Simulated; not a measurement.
bcc Rb

Computed with PBE (PAW).

Settings: plane-wave cutoff 500 eV, 4×4×4 k mesh, Fermi–Dirac smearing 0.1 eV, cell of 54 sites, scalar-relativistic PAW data made under PBE.

Cell: relaxed at this level.

| Item | Result |
|---|---|
| vacancy formation energy | 0.26 eV |
| vacancy formation energy before relaxation | 0.32 eV |

Measured, for comparison: vacancy formation energy 0.3 eV (no zero-point or thermal correction, monovacancy; as tabulated in Riffe and Christensen (2024), arXiv:2406.09527). Computed (rounded) less measured: vacancy formation energy within the reference's last digit.

Note: energies are extrapolated to zero smearing, and mesh and cell size move such values by some hundredths of an eV or more.

Computed values are for the static lattice.

Computing time: around 3 core-hours (rough).

The program is a quantum-chemistry and plane-wave code.
